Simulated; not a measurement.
# MgNH (triplet): B2PLYP, RPA-PBE over a scan of the distance N1–Mg2, 6-31G

Aim: run MgNH (triplet) with these functionals over a scan of the distance N1–Mg2, and hold them against the top wave-function level at the same points.

The runs use an electronic-structure code, Gaussian basis; 6-31G, all electrons in the functionals, frozen cores in the correlation of double hybrids and RPA.

Plan: B2PLYP, RPA-PBE, at 1.535 Å; 1.655 Å; 1.882 Å; 2.084 Å; 2.297 Å; 2.648 Å; 2.984 Å; 3.548 Å; 4.145 Å; 5.162 Å; 6.258 Å.

29 further runs of the same task are left out: 14 for a known fault of the program, 12 that didn't finish, 3 set aside as unsound or not needed. Runs told in other sessions of the task aren't counted.

### Step 1. What is computed

The geometry derives from a PBE0/def2-TZVP stationary point (not a proven minimum). One bond is set to the value named and the two fragments are kept rigid.

3 atoms, charge 0, spin multiplicity 3.

Atoms are counted from 1 here; the program's logs count them from 0.

Bond lengths: N1–Mg2 1.882 Å, N1–H3 1.011 Å. Angles: Mg2–N1–H3 180.0°.

No dispersion term is added.

The geometry shown and the zero of energy belong to the point 1.882 Å. The yardstick, FCI, and other wave-function levels (R restricted, U unrestricted, valence and pair active spaces) come from earlier runs.

### Step 2. B2PLYP, 1.535 Å

in.yaml reads:

```yaml
crystal:
  periodic: [false, false, false]
  atoms:
    - {symbol: N, position_ang: [0.000000, 0.000000, 0.174667]}
    - {symbol: Mg, position_ang: [0.000000, 0.000000, -1.360333]}
    - {symbol: H, position_ang: [0.000000, 0.000000, 1.185667]}
basis:
  gaussian: {orbitals: 6-31G}
magnetization: {spin_polarized: true, initial_magnetization: 2}
hamiltonian: {xc: {name: B2PLYP}}
correlation: {electrons: outside_noble_gas}
```

Started as:

```console
> dft run in.yaml --threads 1 --pin off --events-out ev --progress --plain --max-ram 2393MiB
```

Log:

```text
Functional definition: B2PLYP
  name "B2PLYP"
  cite "Grimme, J. Chem. Phys. 124, 034108 (2006) doi:10.1063/1.2148954"
  cite "Becke, Phys. Rev. A 38, 3098 (1988) doi:10.1103/PhysRevA.38.3098"
  cite "Lee, Yang & Parr, Phys. Rev. B 37, 785 (1988) doi:10.1103/PhysRevB.37.785"
  parameter a = 0.53
  parameter c = 0.27
  exchange = (1 - a)*b88_x + a*exact_x
  correlation = (1 - c)*lyp_c + c*(mp2_os + mp2_ss)
301 factors; integrals over basis functions are off by at most 2.4e-4 eV
mean field evaluation 1: about -6936.1259 eV, gradient 2.5e1 eV
mean field evaluation 2: about -6936.1443 eV, gradient 2.5e1 eV
mean field evaluation 4: about -6939.3003 eV, gradient 1.5e0 eV
mean field evaluation 8: about -6939.3278 eV, gradient 1.3e-2 eV
mean field evaluation 16: about -6939.3279 eV, gradient 8.1e-6 eV
mean field -6939.32785004 eV, -255.0155948436 hartree, gradient 8.1e-6 eV, S^2 2.002662; 1 other end points of the search recorded, 0 dependent functions left out
6 core orbitals not correlated: weight in the atoms' cores, before any rotation towards them, 0.998 or more for the frozen orbitals, at most 0.001 for the correlated occupied ones
reference -6939.32796431 eV, -255.0155990428 hartree; 5, 3 occupied and 13, 15 virtual orbitals, 301 factors
second order -3.04980697 eV of doubles, -0.00000000 eV of singles
Total energy: -6940.15141219 eV, -255.0458601943 hartree
```

It took 0.87 s on 1 thread of Arm Neoverse V2, shared host.

From the report: ⟨S²⟩ of the determinant 2.003 (pure triplet: 2.00).

### Step 3. B2PLYP, 1.655 Å

in.yaml reads:

```yaml
crystal:
  periodic: [false, false, false]
  atoms:
    - {symbol: N, position_ang: [0.000000, 0.000000, 0.214667]}
    - {symbol: Mg, position_ang: [0.000000, 0.000000, -1.440333]}
    - {symbol: H, position_ang: [0.000000, 0.000000, 1.225667]}
basis:
  gaussian: {orbitals: 6-31G}
magnetization: {spin_polarized: true, initial_magnetization: 2}
hamiltonian: {xc: {name: B2PLYP}}
correlation: {electrons: outside_noble_gas}
```

Launched as before.

Log, cut to the lines that bear on the results:

```text
Functional definition: B2PLYP
  name "B2PLYP"
  cite "Grimme, J. Chem. Phys. 124, 034108 (2006) doi:10.1063/1.2148954"
  cite "Becke, Phys. Rev. A 38, 3098 (1988) doi:10.1103/PhysRevA.38.3098"
  cite "Lee, Yang & Parr, Phys. Rev. B 37, 785 (1988) doi:10.1103/PhysRevB.37.785"
[...]
301 factors; integrals over basis functions are off by at most 2.5e-4 eV
[...]
mean field -6940.54360849 eV, -255.0602731426 hartree, gradient 9.1e-6 eV, S^2 2.003041; 1 other end points of the search recorded, 0 dependent functions left out
6 core orbitals not correlated: weight in the atoms' cores, before any rotation towards them, 0.999 or more for the frozen orbitals, at most 0.000 for the correlated occupied ones
reference -6940.54372371 eV, -255.0602773770 hartree; 5, 3 occupied and 13, 15 virtual orbitals, 301 factors
second order -3.10186413 eV of doubles, -0.00000000 eV of singles
Total energy: -6941.38122703 eV, -255.0910550561 hartree
```

Wall time 0.87 s (1 thread of Arm Neoverse V2, shared host).

From the report: ⟨S²⟩ of the determinant 2.003 (pure triplet: 2.00).

### Step 4. B2PLYP, 1.882 Å

in.yaml reads:

```yaml
crystal:
  periodic: [false, false, false]
  atoms:
    - {symbol: N, position_ang: [0.000000, 0.000000, 0.290233]}
    - {symbol: Mg, position_ang: [0.000000, 0.000000, -1.591467]}
    - {symbol: H, position_ang: [0.000000, 0.000000, 1.301233]}
basis:
  gaussian: {orbitals: 6-31G}
magnetization: {spin_polarized: true, initial_magnetization: 2}
hamiltonian: {xc: {name: B2PLYP}}
correlation: {electrons: outside_noble_gas}
```

Same command.

Log, cut to the lines that bear on the results:

```text
Functional definition: B2PLYP
  name "B2PLYP"
  cite "Grimme, J. Chem. Phys. 124, 034108 (2006) doi:10.1063/1.2148954"
  cite "Becke, Phys. Rev. A 38, 3098 (1988) doi:10.1103/PhysRevA.38.3098"
  cite "Lee, Yang & Parr, Phys. Rev. B 37, 785 (1988) doi:10.1103/PhysRevB.37.785"
[...]
296 factors; integrals over basis functions are off by at most 2.7e-4 eV
[...]
mean field -6941.18633970 eV, -255.0838930790 hartree, gradient 4.8e-6 eV, S^2 2.004256; 1 other end points of the search recorded, 0 dependent functions left out
6 core orbitals not correlated: weight in the atoms' cores, before any rotation towards them, 1.000 or more for the frozen orbitals, at most 0.000 for the correlated occupied ones
reference -6941.18645578 eV, -255.0838973449 hartree; 5, 3 occupied and 13, 15 virtual orbitals, 296 factors
second order -3.22493929 eV of doubles, -0.00000000 eV of singles
Total energy: -6942.05718939 eV, -255.1158962147 hartree
```

Wall time 1.1 s (1 thread of Arm Neoverse V2, shared host).

From the report: ⟨S²⟩ of the determinant 2.004 (pure triplet: 2.00).

### Step 5. B2PLYP, 2.084 Å

in.yaml reads:

```yaml
crystal:
  periodic: [false, false, false]
  atoms:
    - {symbol: N, position_ang: [0.000000, 0.000000, 0.357667]}
    - {symbol: Mg, position_ang: [0.000000, 0.000000, -1.726333]}
    - {symbol: H, position_ang: [0.000000, 0.000000, 1.368667]}
basis:
  gaussian: {orbitals: 6-31G}
magnetization: {spin_polarized: true, initial_magnetization: 2}
hamiltonian: {xc: {name: B2PLYP}}
correlation: {electrons: outside_noble_gas}
```

Launched as before.

Log, cut to the lines that bear on the results:

```text
Functional definition: B2PLYP
  name "B2PLYP"
  cite "Grimme, J. Chem. Phys. 124, 034108 (2006) doi:10.1063/1.2148954"
  cite "Becke, Phys. Rev. A 38, 3098 (1988) doi:10.1103/PhysRevA.38.3098"
  cite "Lee, Yang & Parr, Phys. Rev. B 37, 785 (1988) doi:10.1103/PhysRevB.37.785"
[...]
296 factors; integrals over basis functions are off by at most 2.8e-4 eV
[...]
mean field -6940.91599561 eV, -255.0739581168 hartree, gradient 3.9e-6 eV, S^2 2.006140; 4 other end points of the search recorded, 0 dependent functions left out
6 core orbitals not correlated: weight in the atoms' cores, before any rotation towards them, 1.000 or more for the frozen orbitals, at most 0.000 for the correlated occupied ones
reference -6940.91611215 eV, -255.0739623994 hartree; 5, 3 occupied and 13, 15 virtual orbitals, 296 factors
second order -3.34056657 eV of doubles, -0.00000000 eV of singles
Total energy: -6941.81806512 eV, -255.1071085598 hartree
```

Run time: 1.3 s. Hardware: 1 thread of Arm Neoverse V2, shared host.

From the report: ⟨S²⟩ of the determinant 2.006 (pure triplet: 2.00).

From 1.882 Å: +5.5 kcal/mol.

### Step 6. B2PLYP, 2.297 Å

in.yaml reads:

```yaml
crystal:
  periodic: [false, false, false]
  atoms:
    - {symbol: N, position_ang: [0.000000, 0.000000, 0.428667]}
    - {symbol: Mg, position_ang: [0.000000, 0.000000, -1.868333]}
    - {symbol: H, position_ang: [0.000000, 0.000000, 1.439667]}
basis:
  gaussian: {orbitals: 6-31G}
magnetization: {spin_polarized: true, initial_magnetization: 2}
hamiltonian: {xc: {name: B2PLYP}}
correlation: {electrons: outside_noble_gas}
```

The command is unchanged.

Log, cut to the lines that bear on the results:

```text
Functional definition: B2PLYP
  name "B2PLYP"
  cite "Grimme, J. Chem. Phys. 124, 034108 (2006) doi:10.1063/1.2148954"
  cite "Becke, Phys. Rev. A 38, 3098 (1988) doi:10.1103/PhysRevA.38.3098"
  cite "Lee, Yang & Parr, Phys. Rev. B 37, 785 (1988) doi:10.1103/PhysRevB.37.785"
[...]
296 factors; integrals over basis functions are off by at most 3.0e-4 eV
[...]
mean field -6940.31945866 eV, -255.0520357883 hartree, gradient 4.3e-6 eV, S^2 2.009595; 7 other end points of the search recorded, 0 dependent functions left out
6 core orbitals not correlated: weight in the atoms' cores, before any rotation towards them, 1.000 or more for the frozen orbitals, at most 0.000 for the correlated occupied ones
reference -6940.31957556 eV, -255.0520400844 hartree; 5, 3 occupied and 13, 15 virtual orbitals, 296 factors
second order -3.45680324 eV of doubles, -0.00000000 eV of singles
Total energy: -6941.25291244 eV, -255.0863395820 hartree
```

Wall time 3.1 s (1 thread of Arm Neoverse V2, shared host).

From the report: ⟨S²⟩ of the determinant 2.010 (pure triplet: 2.00).

From 1.882 Å: +18.5 kcal/mol.

### Step 7. B2PLYP, 2.648 Å

in.yaml reads:

```yaml
crystal:
  periodic: [false, false, false]
  atoms:
    - {symbol: N, position_ang: [0.000000, 0.000000, 0.545667]}
    - {symbol: Mg, position_ang: [0.000000, 0.000000, -2.102333]}
    - {symbol: H, position_ang: [0.000000, 0.000000, 1.556667]}
basis:
  gaussian: {orbitals: 6-31G}
magnetization: {spin_polarized: true, initial_magnetization: 2}
hamiltonian: {xc: {name: B2PLYP}}
correlation: {electrons: outside_noble_gas}
```

Launched as before.

Log, cut to the lines that bear on the results:

```text
Functional definition: B2PLYP
  name "B2PLYP"
  cite "Grimme, J. Chem. Phys. 124, 034108 (2006) doi:10.1063/1.2148954"
  cite "Becke, Phys. Rev. A 38, 3098 (1988) doi:10.1103/PhysRevA.38.3098"
  cite "Lee, Yang & Parr, Phys. Rev. B 37, 785 (1988) doi:10.1103/PhysRevB.37.785"
[...]
296 factors; integrals over basis functions are off by at most 3.4e-4 eV
[...]
mean field -6940.23703064 eV, -255.0490066145 hartree, gradient 8.9e-7 eV, S^2 2.009310; 6 other end points of the search recorded, 0 dependent functions left out
6 core orbitals not correlated: weight in the atoms' cores, before any rotation towards them, 1.000 or more for the frozen orbitals, at most 0.000 for the correlated occupied ones
reference -6940.23714732 eV, -255.0490109024 hartree; 5, 3 occupied and 13, 15 virtual orbitals, 296 factors
second order -2.59950918 eV of doubles, -0.00000000 eV of singles
Total energy: -6940.93901480 eV, -255.0748040565 hartree
```

It took 2.1 s on 1 thread of Arm Neoverse V2, shared host.

From the report: ⟨S²⟩ of the determinant 2.009 (pure triplet: 2.00).

From 1.882 Å: +25.8 kcal/mol.

### Step 8. B2PLYP, 2.984 Å

in.yaml reads:

```yaml
crystal:
  periodic: [false, false, false]
  atoms:
    - {symbol: N, position_ang: [0.000000, 0.000000, 0.657667]}
    - {symbol: Mg, position_ang: [0.000000, 0.000000, -2.326333]}
    - {symbol: H, position_ang: [0.000000, 0.000000, 1.668667]}
basis:
  gaussian: {orbitals: 6-31G}
magnetization: {spin_polarized: true, initial_magnetization: 2}
hamiltonian: {xc: {name: B2PLYP}}
correlation: {electrons: outside_noble_gas}
```

Launched as before.

Log, cut to the lines that bear on the results:

```text
Functional definition: B2PLYP
  name "B2PLYP"
  cite "Grimme, J. Chem. Phys. 124, 034108 (2006) doi:10.1063/1.2148954"
  cite "Becke, Phys. Rev. A 38, 3098 (1988) doi:10.1103/PhysRevA.38.3098"
  cite "Lee, Yang & Parr, Phys. Rev. B 37, 785 (1988) doi:10.1103/PhysRevB.37.785"
[...]
296 factors; integrals over basis functions are off by at most 3.7e-4 eV
[...]
mean field -6940.30720906 eV, -255.0515856237 hartree, gradient 2.2e-6 eV, S^2 2.008157; 4 other end points of the search recorded, 0 dependent functions left out
6 core orbitals not correlated: weight in the atoms' cores, before any rotation towards them, 1.000 or more for the frozen orbitals, at most 0.000 for the correlated occupied ones
reference -6940.30732300 eV, -255.0515898111 hartree; 5, 3 occupied and 13, 15 virtual orbitals, 296 factors
second order -2.58693045 eV of doubles, -0.00000000 eV of singles
Total energy: -6941.00579422 eV, -255.0772581550 hartree
```

Wall time 2.2 s (1 thread of Arm Neoverse V2, shared host).

From the report: ⟨S²⟩ of the determinant 2.008 (pure triplet: 2.00).

From 1.882 Å: +24.2 kcal/mol.

### Step 9. B2PLYP, 3.548 Å

in.yaml reads:

```yaml
crystal:
  periodic: [false, false, false]
  atoms:
    - {symbol: N, position_ang: [0.000000, 0.000000, 0.845667]}
    - {symbol: Mg, position_ang: [0.000000, 0.000000, -2.702333]}
    - {symbol: H, position_ang: [0.000000, 0.000000, 1.856667]}
basis:
  gaussian: {orbitals: 6-31G}
magnetization: {spin_polarized: true, initial_magnetization: 2}
hamiltonian: {xc: {name: B2PLYP}}
correlation: {electrons: outside_noble_gas}
```

Launched as before.

Log, cut to the lines that bear on the results:

```text
Functional definition: B2PLYP
  name "B2PLYP"
  cite "Grimme, J. Chem. Phys. 124, 034108 (2006) doi:10.1063/1.2148954"
  cite "Becke, Phys. Rev. A 38, 3098 (1988) doi:10.1103/PhysRevA.38.3098"
  cite "Lee, Yang & Parr, Phys. Rev. B 37, 785 (1988) doi:10.1103/PhysRevB.37.785"
[...]
296 factors; integrals over basis functions are off by at most 3.8e-4 eV
[...]
mean field -6940.34860307 eV, -255.0531068255 hartree, gradient 2.8e-6 eV, S^2 2.007021; 4 other end points of the search recorded, 0 dependent functions left out
6 core orbitals not correlated: weight in the atoms' cores, before any rotation towards them, 1.000 or more for the frozen orbitals, at most 0.000 for the correlated occupied ones
reference -6940.34872098 eV, -255.0531111585 hartree; 5, 3 occupied and 13, 15 virtual orbitals, 296 factors
second order -2.56660404 eV of doubles, -0.00000000 eV of singles
Total energy: -6941.04170407 eV, -255.0785778174 hartree
```

Wall time 1.8 s (1 thread of Arm Neoverse V2, shared host).

From the report: ⟨S²⟩ of the determinant 2.007 (pure triplet: 2.00).

From 1.882 Å: +23.4 kcal/mol.

### Step 10. B2PLYP, 4.145 Å

in.yaml reads:

```yaml
crystal:
  periodic: [false, false, false]
  atoms:
    - {symbol: N, position_ang: [0.000000, 0.000000, 1.044667]}
    - {symbol: Mg, position_ang: [0.000000, 0.000000, -3.100333]}
    - {symbol: H, position_ang: [0.000000, 0.000000, 2.055667]}
basis:
  gaussian: {orbitals: 6-31G}
magnetization: {spin_polarized: true, initial_magnetization: 2}
hamiltonian: {xc: {name: B2PLYP}}
correlation: {electrons: outside_noble_gas}
```

Same command.

Log, cut to the lines that bear on the results:

```text
Functional definition: B2PLYP
  name "B2PLYP"
  cite "Grimme, J. Chem. Phys. 124, 034108 (2006) doi:10.1063/1.2148954"
  cite "Becke, Phys. Rev. A 38, 3098 (1988) doi:10.1103/PhysRevA.38.3098"
  cite "Lee, Yang & Parr, Phys. Rev. B 37, 785 (1988) doi:10.1103/PhysRevB.37.785"
[...]
296 factors; integrals over basis functions are off by at most 3.9e-4 eV
[...]
mean field -6940.35380130 eV, -255.0532978572 hartree, gradient 2.4e-6 eV, S^2 2.006558; 4 other end points of the search recorded, 0 dependent functions left out
6 core orbitals not correlated: weight in the atoms' cores, before any rotation towards them, 1.000 or more for the frozen orbitals, at most 0.000 for the correlated occupied ones
reference -6940.35392563 eV, -255.0533024261 hartree; 5, 3 occupied and 13, 15 virtual orbitals, 296 factors
second order -2.55199649 eV of doubles, -0.00000000 eV of singles
Total energy: -6941.04296468 eV, -255.0786241442 hartree
```

Wall time 1.8 s (1 thread of Arm Neoverse V2, shared host).

From the report: ⟨S²⟩ of the determinant 2.007 (pure triplet: 2.00).

From 1.882 Å: +23.4 kcal/mol.

### Step 11. B2PLYP, 5.162 Å

in.yaml reads:

```yaml
crystal:
  periodic: [false, false, false]
  atoms:
    - {symbol: N, position_ang: [0.000000, 0.000000, 1.383667]}
    - {symbol: Mg, position_ang: [0.000000, 0.000000, -3.778333]}
    - {symbol: H, position_ang: [0.000000, 0.000000, 2.394667]}
basis:
  gaussian: {orbitals: 6-31G}
magnetization: {spin_polarized: true, initial_magnetization: 2}
hamiltonian: {xc: {name: B2PLYP}}
correlation: {electrons: outside_noble_gas}
```

Launched as before.

Log, cut to the lines that bear on the results:

```text
Functional definition: B2PLYP
  name "B2PLYP"
  cite "Grimme, J. Chem. Phys. 124, 034108 (2006) doi:10.1063/1.2148954"
  cite "Becke, Phys. Rev. A 38, 3098 (1988) doi:10.1103/PhysRevA.38.3098"
  cite "Lee, Yang & Parr, Phys. Rev. B 37, 785 (1988) doi:10.1103/PhysRevB.37.785"
[...]
296 factors; integrals over basis functions are off by at most 3.9e-4 eV
[...]
mean field -6940.34088339 eV, -255.0528231325 hartree, gradient 2.5e-6 eV, S^2 2.006117; 6 other end points of the search recorded, 0 dependent functions left out
6 core orbitals not correlated: weight in the atoms' cores, before any rotation towards them, 1.000 or more for the frozen orbitals, at most 0.000 for the correlated occupied ones
reference -6940.34101312 eV, -255.0528279000 hartree; 5, 3 occupied and 13, 15 virtual orbitals, 296 factors
second order -2.53644287 eV of doubles, -0.00000000 eV of singles
Total energy: -6941.02585269 eV, -255.0779952902 hartree
```

It took 1.9 s on 1 thread of Arm Neoverse V2, shared host.

From the report: ⟨S²⟩ of the determinant 2.006 (pure triplet: 2.00).

From 1.882 Å: +23.8 kcal/mol.

### Step 12. B2PLYP, 6.258 Å

in.yaml reads:

```yaml
crystal:
  periodic: [false, false, false]
  atoms:
    - {symbol: N, position_ang: [0.000000, 0.000000, 1.749000]}
    - {symbol: Mg, position_ang: [0.000000, 0.000000, -4.509000]}
    - {symbol: H, position_ang: [0.000000, 0.000000, 2.760000]}
basis:
  gaussian: {orbitals: 6-31G}
magnetization: {spin_polarized: true, initial_magnetization: 2}
hamiltonian: {xc: {name: B2PLYP}}
correlation: {electrons: outside_noble_gas}
```

The command is unchanged.

Log, cut to the lines that bear on the results:

```text
Functional definition: B2PLYP
  name "B2PLYP"
  cite "Grimme, J. Chem. Phys. 124, 034108 (2006) doi:10.1063/1.2148954"
  cite "Becke, Phys. Rev. A 38, 3098 (1988) doi:10.1103/PhysRevA.38.3098"
  cite "Lee, Yang & Parr, Phys. Rev. B 37, 785 (1988) doi:10.1103/PhysRevB.37.785"
[...]
296 factors; integrals over basis functions are off by at most 4.0e-4 eV
[...]
mean field -6940.33119196 eV, -255.0524669792 hartree, gradient 5.8e-6 eV, S^2 2.005924; 6 other end points of the search recorded, 0 dependent functions left out
6 core orbitals not correlated: weight in the atoms' cores, before any rotation towards them, 1.000 or more for the frozen orbitals, at most 0.000 for the correlated occupied ones
reference -6940.33132877 eV, -255.0524720068 hartree; 5, 3 occupied and 13, 15 virtual orbitals, 296 factors
second order -2.52996604 eV of doubles, -0.00000000 eV of singles
Total energy: -6941.01441960 eV, -255.0775751318 hartree
```

Run time: 1.8 s. Hardware: 1 thread of Arm Neoverse V2, shared host.

From the report: ⟨S²⟩ of the determinant 2.006 (pure triplet: 2.00).

From 1.882 Å: +24.0 kcal/mol.

### Step 13. RPA-PBE, 1.535 Å

in.yaml reads:

```yaml
crystal:
  periodic: [false, false, false]
  atoms:
    - {symbol: N, position_ang: [0.000000, 0.000000, 0.174667]}
    - {symbol: Mg, position_ang: [0.000000, 0.000000, -1.360333]}
    - {symbol: H, position_ang: [0.000000, 0.000000, 1.185667]}
basis:
  gaussian: {orbitals: 6-31G}
magnetization: {spin_polarized: true, initial_magnetization: 2}
hamiltonian: {xc: {name: PBE}}
correlation: {method: rpa, electrons: outside_noble_gas}
```

Same command.

Log, cut to the lines that bear on the results:

```text
Functional definition: PBE
  name "PBE"
  cite "Perdew, Burke & Ernzerhof, Phys. Rev. Lett. 77, 3865 (1996) doi:10.1103/PhysRevLett.77.3865"
  parent pbe
[...]
301 factors; integrals over basis functions are off by at most 2.4e-4 eV
[...]
mean field -6939.98145044 eV, -255.0396142153 hartree, gradient 4.6e-6 eV, S^2 2.000972; 1 other end points of the search recorded, 0 dependent functions left out
6 core orbitals not correlated: weight in the atoms' cores, before any rotation towards them, 0.997 or more for the frozen orbitals, at most 0.002 for the correlated occupied ones
reference -6924.53306103 eV, -254.4718963758 hartree; 5, 3 occupied and 13, 15 virtual orbitals, 301 factors
Total energy: -6929.13074835 eV, -254.6408582684 hartree
```

It took 1.1 s on 1 thread of Arm Neoverse V2, shared host.

From the report: ⟨S²⟩ of the determinant 2.001 (pure triplet: 2.00).

### Step 14. RPA-PBE, 1.655 Å

in.yaml reads:

```yaml
crystal:
  periodic: [false, false, false]
  atoms:
    - {symbol: N, position_ang: [0.000000, 0.000000, 0.214667]}
    - {symbol: Mg, position_ang: [0.000000, 0.000000, -1.440333]}
    - {symbol: H, position_ang: [0.000000, 0.000000, 1.225667]}
basis:
  gaussian: {orbitals: 6-31G}
magnetization: {spin_polarized: true, initial_magnetization: 2}
hamiltonian: {xc: {name: PBE}}
correlation: {method: rpa, electrons: outside_noble_gas}
```

Launched as before.

Log, cut to the lines that bear on the results:

```text
Functional definition: PBE
  name "PBE"
  cite "Perdew, Burke & Ernzerhof, Phys. Rev. Lett. 77, 3865 (1996) doi:10.1103/PhysRevLett.77.3865"
  parent pbe
[...]
301 factors; integrals over basis functions are off by at most 2.5e-4 eV
[...]
mean field -6941.20152524 eV, -255.0844511371 hartree, gradient 7.7e-6 eV, S^2 2.001045; 1 other end points of the search recorded, 0 dependent functions left out
6 core orbitals not correlated: weight in the atoms' cores, before any rotation towards them, 0.999 or more for the frozen orbitals, at most 0.001 for the correlated occupied ones
reference -6925.77117276 eV, -254.5173961426 hartree; 5, 3 occupied and 13, 15 virtual orbitals, 301 factors
Total energy: -6930.43207973 eV, -254.6886813146 hartree
```

Wall time 1.1 s (1 thread of Arm Neoverse V2, shared host).

From the report: ⟨S²⟩ of the determinant 2.001 (pure triplet: 2.00).

(Continued in part 2 of 2.)
